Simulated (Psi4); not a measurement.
# NH (imidogen) at UCCSD(T)/cc-pVDZ (sweep point 1)

What is the vertical ionisation energy of NH (imidogen) at UCCSD(T)/cc-pVDZ (sweep point 1)? 

The calculation is run with Psi4 1.11.

**What is known from experiment.**

Q: What is the bond length?
A: The isotope-independent Born–Oppenheimer equilibrium distance is 103.606721 ± 0.000013 pm, derived from a Dunham analysis of rotational and ro-vibrational data for NH, ¹⁵NH, ND and ¹⁵ND [1].

Q: What are the rotational constants of ¹⁵ND?
A: Millimetre and submillimetre-wave spectroscopy of a discharge in ¹⁵N₂, D₂ and argon, in a cell cooled by liquid nitrogen, gives B₀ = 261083.4809 ± 0.0096 MHz and B₁ = 253597.797 ± 0.024 MHz, with 1σ statistical errors [1]. Zero-point motion places B₀ about 1.4 % below the equilibrium constant, as half the step from B₀ to B₁ shows.

Q: How large is the spin-spin splitting?
A: For ¹⁵ND in v = 0, the same spectra give the electron spin-spin parameter λ₀ = 27544.852 ± 0.022 MHz [1]; the zero-field splitting D is 2λ.

Q: What are the hyperfine constants?
A: In v = 0 of ¹⁵ND, the Fermi contact constants b_F are −26.519 ± 0.020 MHz for ¹⁵N and −10.062 ± 0.021 MHz for D, and the dipolar constants c are 95.154 ± 0.056 MHz and 14.236 ± 0.078 MHz [1]. The deuterium quadrupole coupling eQq is 0.271 ± 0.093 MHz [1], so its 1σ error is about a third of the value.

Q: Where does NH emit?
A: A peak at 336.0 nm in the optical emission of an Ar/H₂/N₂ hollow cathode discharge is attributed, with reference to earlier work, to the A ³Π–X ³Σ⁻ band [2]. It is the position of an emission band, not a vertical excitation energy.

Sources

[1] "The rotational spectrum of $^{15}$ND. Isotopic-independent Dunham-type analysis of the imidogen radical" (2018, arXiv:1811.02370)
[2] "Generation of Ammonia in a Pulsed Hollow Cathode Discharge Operated in an Ar/H2/N2 Gas Mixture Detected by Fourier Transform Infrared" (2024, doi:10.1021/acssuschemeng.4c08054)

The runs below aren't set against these values.

## (1) The molecule

The species is NH (2 atoms), meant as a triplet with charge 0. As SMILES, `[NH]`. Geometry: the measured bond length.

Bond lengths: N1–H2 1.036 Å.

## (2) A single-point energy at UCCSD(T)/cc-pVDZ (sweep point 1)

The input, calc.inp:

```
memory 1.6 GB

molecule {
  0 3
  N      0.000000     0.000000     0.000000
  H      0.000000     0.000000     1.036210
  symmetry c1
}

set {
  basis cc-pVDZ
  reference uhf
  puream true
  scf_type pk
  num_frozen_docc 1
  maxiter 150
}

result = energy('ccsd(t)')
```

Started as:

```sh
$ psi4 calc.inp calc.out -n 1
```

calc.out:

```text
[...]
  Running in c1 symmetry.
[...]
  Nuclear repulsion =    3.574797072687969
[...]
  Multiplicity = 3
[...]
  Nalpha       = 5
  Nbeta        = 3
[...]
    Number of basis functions: 19
[...]
   @UHF iter   1:   -54.94897149175204   -8.80130e-01   8.20068e-03 ADIIS/DIIS
[...]
   @UHF iter  11:   -54.96653196213671   -7.74492e-13   6.10188e-09 DIIS
[...]
   @S^2 Observed:                2.013779387E+00
[...]
    Orbital Energies [Eh]
    ---------------------
    Alpha Occupied:
       1A    -15.633528     2A     -1.165671     3A     -0.576716
       4A     -0.536430     5A     -0.536430
    Alpha Virtual:
       6A      0.190882     7A      0.758386     8A      0.897508
       9A      0.897508    10A      0.953196    11A      1.223784
      12A      1.433835    13A      1.433835    14A      1.964589
      15A      1.964589    16A      2.195413    17A      2.439941
      18A      2.439941    19A      3.138702
    Beta Occupied:
[...]
  @UHF Final Energy:   -54.96653196213671
   => Energetics <=
    Nuclear Repulsion Energy =              3.5747970726879688
    One-Electron Energy =                 -81.6491947925302384
    Two-Electron Energy =                  23.1078657577055608
    Total Energy =                        -54.9665319621367061
  UHF NO Occupations:
  HONO-2 :    3  A 1.9942507
  HONO-1 :    4  A 1.0000000
[...]
 Multipole Moments:
 ------------------------------------------------------------------------------------
     Multipole            Electronic (a.u.)      Nuclear  (a.u.)        Total (a.u.)
 ------------------------------------------------------------------------------------
 L = 1.  Multiply by 2.5417464519 to convert [e a0] to [Debye]
 Dipole X            :         -0.0000000            0.0000000           -0.0000000
 Dipole Y            :          0.0000000            0.0000000            0.0000000
 Dipole Z            :         -0.2559187            0.9063969            0.6504782
 Magnitude           :                                                    0.6504782
[...]
      * MP2 total energy                      =  -55.070259662382099
[...]
      * CCSD total energy                     =  -55.089817221006761
[...]
      * CCSD(T) total energy                     =  -55.091332887327475
[...]
```

Run time: 2.7 s. Hardware: 1 thread of Intel Xeon Platinum 8259CL at 2.50GHz (Skylake/Cascade Lake), shared host; peak memory 0.21 GiB.

## (3) The doublet cation

The input, calc.dat:

```
memory 1.6 GB

molecule {
  1 2
  N      0.000000     0.000000     0.000000
  H      0.000000     0.000000     1.036210
  symmetry c1
}

set {
  reference       uhf
  puream          true
  scf_type        pk
  num_frozen_docc 1
  maxiter         150
}

e_tot, wfn = energy("ccsd(t)/cc-pVDZ", return_wfn=True)
```

Started as:

```sh
$ psi4 -n 1 calc.dat calc.out
```

calc.out:

```text
[...]
  Running in c1 symmetry.
[...]
  Nuclear repulsion =    3.574797072687969
[...]
  Multiplicity = 2
[...]
  Nalpha       = 4
  Nbeta        = 3
[...]
    Number of basis functions: 19
[...]
   @UHF iter   1:   -54.42457394266638   -3.55732e-01   1.86332e-02 DIIS/ADIIS
[...]
   @UHF iter  11:   -54.49785384807259   -1.56319e-13   1.89613e-09 DIIS
[...]
   @S^2 Observed:                7.555382130E-01
[...]
    Orbital Energies [Eh]
    ---------------------
    Alpha Occupied:
       1A    -16.222223     2A     -1.592032     3A     -1.051941
       4A     -1.037768
    Alpha Virtual:
       5A     -0.409314     6A     -0.118572     7A      0.365419
       8A      0.469779     9A      0.545777    10A      0.559123
      11A      0.819440    12A      1.009854    13A      1.028153
      14A      1.523709    15A      1.524473    16A      1.755076
      17A      1.987207    18A      2.000210    19A      2.685275
    Beta Occupied:
[...]
  @UHF Final Energy:   -54.49785384807259
   => Energetics <=
    Nuclear Repulsion Energy =              3.5747970726879688
    One-Electron Energy =                 -77.5935600026286352
    Two-Electron Energy =                  19.5209090818680728
    Total Energy =                        -54.4978538480725945
  UHF NO Occupations:
  HONO-2 :    2  A 1.9995595
  HONO-1 :    3  A 1.9976688
[...]
 Multipole Moments:
 ------------------------------------------------------------------------------------
     Multipole            Electronic (a.u.)      Nuclear  (a.u.)        Total (a.u.)
 ------------------------------------------------------------------------------------
 L = 1.  Multiply by 2.5417464519 to convert [e a0] to [Debye]
 Dipole X            :          0.0000000            0.0000000            0.0000000
 Dipole Y            :         -0.0000000            0.0000000           -0.0000000
 Dipole Z            :         -0.0779216            0.9063969            0.8284753
 Magnitude           :                                                    0.8284753
[...]
      * MP2 total energy                      =  -54.582749537928670
[...]
      * CCSD total energy                     =  -54.609456454693714
[...]
      * CCSD(T) total energy                     =  -54.611120171009482
[...]
```

Wall time 2.6 s (1 thread of Intel Xeon Platinum 8259CL at 2.50GHz (Skylake/Cascade Lake), shared host); peak memory 0.21 GiB.

## (4) Summary of results

Level: UCCSD(T)/cc-pVDZ (sweep point 1), 1 core orbital frozen.

| quantity | value |
| --- | --- |
| triplet NH: total energy | -55.09133 Eh |
| triplet NH: HOMO energy (Hartree–Fock orbitals) (highest over α and β) | -13.57 eV |
| triplet NH: LUMO energy (Hartree–Fock orbitals) (lowest over α and β) | 4.37 eV |
| triplet NH: correlation energy (1 core orbital frozen) | -124.8 mEh |
| triplet NH: (T) correction | -1.52 mEh |
| triplet NH: ⟨S²⟩ of the reference determinant | 2.014 |
| triplet NH: T1 diagnostic | 0.011 |
| doublet cation: total energy | -54.61112 Eh |
| doublet cation: HOMO energy (Hartree–Fock orbitals) (highest over α and β) | -27.41 eV |
| doublet cation: LUMO energy (Hartree–Fock orbitals) (lowest over α and β) | -11.14 eV |
| doublet cation: correlation energy (1 core orbital frozen) | -113.3 mEh |
| doublet cation: (T) correction | -1.66 mEh |
| doublet cation: ⟨S²⟩ of the reference determinant | 0.756 |
| doublet cation: T1 diagnostic | 0.012 |
| vertical ionisation energy (to the doublet cation) | 13.067 eV |

The vertical ionisation energy comes to 13.07 eV (1261 kJ/mol). The triples (triplet NH) make up 1.2 % of the correlation energy. The triples (doublet cation) make up 1.5 % of the correlation energy.
